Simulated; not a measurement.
Q: CsI (CsCl type, space group No. 221) is relaxed with plane-wave PAW PBE. What lattice parameters of the conventional cell result?

A: a = 4.666 Å.

Q: Is it a metal or does it have a gap at this level?

A: A gap of 3.69 eV, indirect.

Measured, for comparison: gap (eV) 6.20 [temperature not stated; as given in arXiv:cond-mat/9809176] against 3.69 (no spin–orbit coupling). The calculation is for a static lattice.

Space group Pm-3m (CsCl type). The cell was relaxed with PBE under the symmetry of its start. Spin–orbit coupling is left out wherever it is not named.

Potentials: the later of the program's two PAW sets.
